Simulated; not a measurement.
# SiH₂ (triplet): wave-function methods side by side, cc-pV(D+d)Z

Aim: climb from Hartree-Fock through coupled cluster and multireference methods for SiH₂ (triplet) at one geometry and basis, and see what each rung misses.

Method: cc-pV(D+d)Z, core rule «outside noble gas», up to 5 orbitals frozen; program: unnamed code, Gaussian basis.

To be run: UHF; CCSD(T) on ROHF; CCSD(T) on UHF; BCCD(T) on ROHF; CISD; CCSDT(Q) on ROHF; CCSDT(Q) on UHF; CISDTQ; CCSDTQ on ROHF; CCSDTQ on UHF; CASSCF and MRCISD+Q, 6 electrons in 6 orbitals; CASSCF and NEVPT4(SD), 6 electrons in 6 orbitals; CASSCF and NEVPT2, 6 electrons in 6 orbitals; Full CI.

56 further runs of the same task are left out: 56 set aside as unsound or not needed.

## (1) What is computed

The geometry is an MP2(full)/6-31G* stationary point (not a proven minimum).

3 atoms, charge 0, spin multiplicity 3.

Atoms are counted from 1 here; the program's logs count them from 0.

Bond lengths: Si1–H2 1.481 Å, Si1–H3 1.481 Å. Angles: H2–Si1–H3 118.3°.

In the tables R marks a restricted open-shell determinant and U an unrestricted one; 'valence' is the active space of 6 electrons in 6 orbitals; energies count from the table's Hartree-Fock row.

## (2) UHF

in.yaml reads:

```yaml
crystal:
  periodic: [false, false, false]
  atoms:
    - {symbol: Si, position_ang: [0.000000, 0.000000, 0.050827]}
    - {symbol: H, position_ang: [0.000000, 1.271862, -0.708125]}
    - {symbol: H, position_ang: [0.000000, -1.271862, -0.708125]}
basis:
  gaussian: {orbitals: "cc-pV(D+d)Z.json"}
magnetization: {spin_polarized: true, initial_magnetization: 2}
hamiltonian: {xc: hf}
output: {orbitals: {seedname: orbitals}}
```

Launch:

```
> dft run in.yaml --threads 1 --pin off --events-out ev --progress --plain --max-ram 4352MiB --backend cpu
```

The program printed:

```text
Functional definition: HF
  name "HF"
  cite "Fock, Z. Phys. 61, 126 (1930) doi:10.1007/BF01340294"
  parent pbe
  exchange = exact_x
  correlation = 0
342 factors; integrals over basis functions are off by at most 1.2e-3 eV
mean field evaluation 1: about -7891.0188 eV, gradient 6.7e0 eV
mean field evaluation 2: about -7891.0194 eV, gradient 6.7e0 eV
mean field evaluation 4: about -7891.6901 eV, gradient 7.3e-1 eV
mean field evaluation 8: about -7891.7050 eV, gradient 6.8e-4 eV
mean field -7891.70501169 eV, -290.0148099899 hartree, gradient 8.2e-6 eV, S^2 2.005604; 0 other end points of the search recorded, 0 dependent functions left out
reference -7891.70501169 eV, -290.0148099899 hartree; 9, 7 occupied and 24, 26 virtual orbitals, 342 factors
Total energy: -7891.70501169 eV, -290.0148099899 hartree
```

Run time: 0.24 s. Hardware: 1 thread of AMD EPYC 7R13, shared host.

From the report: ⟨S²⟩ of the determinant 2.006 (pure triplet: 2.00).

## (3) CCSD(T) on ROHF

Edit in.yaml of step 2 so:

```diff
@@ -8,4 +8,3 @@
   gaussian: {orbitals: "cc-pV(D+d)Z.json"}
-magnetization: {spin_polarized: true, initial_magnetization: 2}
-hamiltonian: {xc: hf}
-output: {orbitals: {seedname: orbitals}}
+magnetization: {spin_polarized: false, initial_magnetization: 2}
+correlation: {method: ccsd_t, electrons: outside_noble_gas}
```

Launched as before.

The program printed, shortened:

```text
Functional definition: HF
  name "HF"
  cite "Fock, Z. Phys. 61, 126 (1930) doi:10.1007/BF01340294"
  parent pbe
[...]
342 factors; integrals over basis functions are off by at most 1.2e-3 eV
[...]
mean field -7891.65683003 eV, -290.0130393463 hartree, gradient 2.5e-6 eV, S^2 2.000000; 0 other end points of the search recorded, 0 dependent functions left out
5 core orbitals not correlated: weight in the atoms' cores, before any rotation towards them, 1.000 or more for the frozen orbitals, at most 0.000 for the correlated occupied ones
reference -7891.65683003 eV, -290.0130393463 hartree; 4, 2 occupied and 24, 26 virtual orbitals, 342 factors
second order -1.98505626 eV of doubles, -0.03054597 eV of singles
cycle   1  -2.44684436 eV  change   -4.3e-1 eV  update   5.1e-2
[...]
cycle   9  -2.62287846 eV  change   -2.9e-6 eV  update   3.0e-6
perturbative correction -0.05227211 eV, -0.0019209647 hartree
Total energy: -7894.33198060 eV, -290.1113493166 hartree
```

Wall time 0.52 s (1 thread of AMD EPYC 7R13, shared host).

From the report: correlation -2.6752 eV; T1 0.020; largest double amplitude 0.04.

## (4) CCSD(T) on UHF

Edit in.yaml of step 3 so:

```diff
@@ -8,3 +8,3 @@
   gaussian: {orbitals: "cc-pV(D+d)Z.json"}
-magnetization: {spin_polarized: false, initial_magnetization: 2}
+magnetization: {spin_polarized: true, initial_magnetization: 2}
 correlation: {method: ccsd_t, electrons: outside_noble_gas}
```

The command is unchanged.

The program printed, shortened:

```text
Functional definition: HF
  name "HF"
  cite "Fock, Z. Phys. 61, 126 (1930) doi:10.1007/BF01340294"
  parent pbe
[...]
342 factors; integrals over basis functions are off by at most 1.2e-3 eV
[...]
mean field -7891.70501169 eV, -290.0148099899 hartree, gradient 1.7e-6 eV, S^2 2.005604; 0 other end points of the search recorded, 0 dependent functions left out
5 core orbitals not correlated: weight in the atoms' cores, before any rotation towards them, 1.000 or more for the frozen orbitals, at most 0.000 for the correlated occupied ones
reference -7891.70501169 eV, -290.0148099899 hartree; 4, 2 occupied and 24, 26 virtual orbitals, 342 factors
second order -1.97178693 eV of doubles, -0.00000000 eV of singles
cycle   1  -2.39854318 eV  change   -4.3e-1 eV  update   5.1e-2
[...]
cycle   9  -2.57566307 eV  change    4.1e-7 eV  update   3.2e-6
perturbative correction -0.05171011 eV, -0.0019003117 hartree
Total energy: -7894.33238488 eV, -290.1113641735 hartree
```

Wall time 0.51 s (1 thread of AMD EPYC 7R13, shared host).

From the report: ⟨S²⟩ of the determinant 2.006 (pure triplet: 2.00); correlation -2.6274 eV; T1 0.015; largest double amplitude 0.04.

## (5) BCCD(T) on ROHF

Edit in.yaml of step 4 so:

```diff
@@ -8,3 +8,3 @@
   gaussian: {orbitals: "cc-pV(D+d)Z.json"}
-magnetization: {spin_polarized: true, initial_magnetization: 2}
-correlation: {method: ccsd_t, electrons: outside_noble_gas}
+magnetization: {spin_polarized: false, initial_magnetization: 2}
+correlation: {method: bccd_t, electrons: outside_noble_gas}
```

Same command.

The program printed, shortened:

```text
Functional definition: HF
  name "HF"
  cite "Fock, Z. Phys. 61, 126 (1930) doi:10.1007/BF01340294"
  parent pbe
[...]
342 factors; integrals over basis functions are off by at most 1.2e-3 eV
[...]
mean field -7891.65683003 eV, -290.0130393463 hartree, gradient 2.5e-6 eV, S^2 2.000000; 0 other end points of the search recorded, 0 dependent functions left out
5 core orbitals not correlated: weight in the atoms' cores, before any rotation towards them, 1.000 or more for the frozen orbitals, at most 0.000 for the correlated occupied ones
reference -7891.65683003 eV, -290.0130393463 hartree; 4, 2 occupied and 24, 26 virtual orbitals, 342 factors
second order -1.98505626 eV of doubles, -0.03054597 eV of singles
cycle   1  -2.45626125 eV  change   -4.4e-1 eV  update   5.1e-2
[...]
cycle   9  -2.62094520 eV  change   -2.9e-6 eV  update   5.0e-6
perturbative correction -0.05417364 eV, -0.0019908447 hartree
Total energy: -7894.33194887 eV, -290.1113481506 hartree
```

Run time: 0.67 s. Hardware: 1 thread of AMD EPYC 7R13, shared host.

From the report: correlation -2.6751 eV; largest double amplitude 0.04.

## (6) CISD

Edit in.yaml of step 5 so:

```diff
@@ -9,2 +9,2 @@
 magnetization: {spin_polarized: false, initial_magnetization: 2}
-correlation: {method: bccd_t, electrons: outside_noble_gas}
+correlation: {active_space: {ras: {orbitals: [2, 2, 24], electrons: 6, max_holes: 2, max_particles: 2}, fixed_orbitals: true}}
```

The command is unchanged.

The program printed:

```text
Functional definition: HF
  name "HF"
  cite "Fock, Z. Phys. 61, 126 (1930) doi:10.1007/BF01340294"
  parent pbe
  exchange = exact_x
  correlation = 0
342 factors; integrals over basis functions are off by at most 1.2e-3 eV
mean field evaluation 1: about -7890.9650 eV, gradient 7.9e0 eV
mean field evaluation 2: about -7890.9652 eV, gradient 7.9e0 eV
mean field evaluation 4: about -7891.6503 eV, gradient 6.1e-1 eV
mean field evaluation 8: about -7891.6568 eV, gradient 7.0e-4 eV
mean field -7891.65683003 eV, -290.0130393463 hartree, gradient 2.5e-6 eV, S^2 2.000000; 0 other end points of the search recorded, 0 dependent functions left out
reference -7891.65683003 eV, -290.0130393463 hartree; 9, 7 occupied and 24, 26 virtual orbitals, 342 factors
state -7894.22064552 eV, -290.1072578279 hartree
Total energy: -7894.22064552 eV, -290.1072578279 hartree
```

Run time: 0.6 s. Hardware: 1 thread of AMD EPYC 7R13, shared host.

From the report: 5,924 determinants.

## (7) CCSDT(Q) on ROHF

Edit in.yaml of step 6 so:

```diff
@@ -9,2 +9,2 @@
 magnetization: {spin_polarized: false, initial_magnetization: 2}
-correlation: {active_space: {ras: {orbitals: [2, 2, 24], electrons: 6, max_holes: 2, max_particles: 2}, fixed_orbitals: true}}
+correlation: {method: ccsdt_q, electrons: outside_noble_gas}
```

Launched as before.

The program printed, shortened:

```text
Functional definition: HF
  name "HF"
  cite "Fock, Z. Phys. 61, 126 (1930) doi:10.1007/BF01340294"
  parent pbe
[...]
615 factors; integrals over basis functions are off by at most 1.9e-7 eV
[...]
mean field -7891.65683358 eV, -290.0130394770 hartree, gradient 2.5e-6 eV, S^2 2.000000; 0 other end points of the search recorded, 0 dependent functions left out
5 core orbitals not correlated: weight in the atoms' cores, before any rotation towards them, 1.000 or more for the frozen orbitals, at most 0.000 for the correlated occupied ones
reference -7891.65683358 eV, -290.0130394770 hartree; 4, 2 occupied and 24, 26 virtual orbitals, 615 factors
second order -1.98507040 eV of doubles, -0.03054598 eV of singles
cycle   1  -2.44683792 eV  change   -4.3e-1 eV  update   5.4e-2
[...]
cycle  12  -2.69206301 eV  change   -3.8e-8 eV  update   5.7e-7
perturbative correction -0.00094627 eV, -0.0000347746 hartree
Total energy: -7894.34984286 eV, -290.1120057425 hartree
```

It took 3.4 s on 1 thread of AMD EPYC 7R13, shared host.

From the report: correlation -2.6930 eV; T1 0.021; largest double amplitude 0.05.

## (8) CCSDT(Q) on UHF

Edit in.yaml of step 7 so:

```diff
@@ -8,3 +8,3 @@
   gaussian: {orbitals: "cc-pV(D+d)Z.json"}
-magnetization: {spin_polarized: false, initial_magnetization: 2}
+magnetization: {spin_polarized: true, initial_magnetization: 2}
 correlation: {method: ccsdt_q, electrons: outside_noble_gas}
```

Same command.

The program printed:

```text
Functional definition: HF
  name "HF"
  cite "Fock, Z. Phys. 61, 126 (1930) doi:10.1007/BF01340294"
  parent pbe
  exchange = exact_x
  correlation = 0
615 factors; integrals over basis functions are off by at most 1.9e-7 eV
mean field evaluation 1: about -7891.0189 eV, gradient 6.7e0 eV
mean field evaluation 2: about -7891.0194 eV, gradient 6.7e0 eV
mean field evaluation 4: about -7891.6901 eV, gradient 7.3e-1 eV
mean field evaluation 8: about -7891.7050 eV, gradient 6.8e-4 eV
mean field evaluation 16: about -7891.7035 eV, gradient 1.3e-1 eV
mean field -7891.70501523 eV, -290.0148101199 hartree, gradient 1.7e-6 eV, S^2 2.005604; 0 other end points of the search recorded, 0 dependent functions left out
5 core orbitals not correlated: weight in the atoms' cores, before any rotation towards them, 1.000 or more for the frozen orbitals, at most 0.000 for the correlated occupied ones
reference -7891.70501523 eV, -290.0148101199 hartree; 4, 2 occupied and 24, 26 virtual orbitals, 615 factors
second order -1.97180090 eV of doubles, -0.00000000 eV of singles
cycle   1  -2.39853678 eV  change   -4.3e-1 eV  update   5.4e-2
cycle   2  -2.62246239 eV  change   -2.2e-1 eV  update   2.4e-2
cycle   3  -2.64146298 eV  change   -1.9e-2 eV  update   8.0e-3
cycle   4  -2.64518808 eV  change   -3.7e-3 eV  update   3.0e-3
cycle   5  -2.64387648 eV  change    1.3e-3 eV  update   1.1e-3
cycle   6  -2.64398254 eV  change   -1.1e-4 eV  update   3.5e-4
cycle   7  -2.64427492 eV  change   -2.9e-4 eV  update   1.2e-4
cycle   8  -2.64426298 eV  change    1.2e-5 eV  update   3.5e-5
cycle   9  -2.64423914 eV  change    2.4e-5 eV  update   1.2e-5
cycle  10  -2.64424273 eV  change   -3.6e-6 eV  update   4.7e-6
cycle  11  -2.64424294 eV  change   -2.1e-7 eV  update   1.7e-6
cycle  12  -2.64424309 eV  change   -1.5e-7 eV  update   5.3e-7
perturbative correction -0.00097765 eV, -0.0000359278 hartree
Total energy: -7894.35023596 eV, -290.1120201889 hartree
```

Wall time 3.1 s (1 thread of AMD EPYC 7R13, shared host).

From the report: ⟨S²⟩ of the determinant 2.006 (pure triplet: 2.00); correlation -2.6452 eV; T1 0.016; largest double amplitude 0.05.

## (9) CISDTQ

Edit in.yaml of step 8 so:

```diff
@@ -8,3 +8,3 @@
   gaussian: {orbitals: "cc-pV(D+d)Z.json"}
-magnetization: {spin_polarized: true, initial_magnetization: 2}
-correlation: {method: ccsdt_q, electrons: outside_noble_gas}
+magnetization: {spin_polarized: false, initial_magnetization: 2}
+correlation: {active_space: {ras: {orbitals: [2, 2, 24], electrons: 6, max_holes: 4, max_particles: 4}, fixed_orbitals: true}}
```

The command is unchanged.

The program printed:

```text
Functional definition: HF
  name "HF"
  cite "Fock, Z. Phys. 61, 126 (1930) doi:10.1007/BF01340294"
  parent pbe
  exchange = exact_x
  correlation = 0
342 factors; integrals over basis functions are off by at most 1.2e-3 eV
mean field evaluation 1: about -7890.9650 eV, gradient 7.9e0 eV
mean field evaluation 2: about -7890.9652 eV, gradient 7.9e0 eV
mean field evaluation 4: about -7891.6503 eV, gradient 6.1e-1 eV
mean field evaluation 8: about -7891.6568 eV, gradient 7.0e-4 eV
mean field -7891.65683003 eV, -290.0130393463 hartree, gradient 2.5e-6 eV, S^2 2.000000; 0 other end points of the search recorded, 0 dependent functions left out
reference -7891.65683003 eV, -290.0130393463 hartree; 9, 7 occupied and 24, 26 virtual orbitals, 342 factors
state -7894.34884101 eV, -290.1119689252 hartree
Total energy: -7894.34884101 eV, -290.1119689252 hartree
```

It took 2.6 s on 1 thread of AMD EPYC 7R13, shared host.

From the report: 540,346 determinants.

(Part 1 of 2 ends here.)
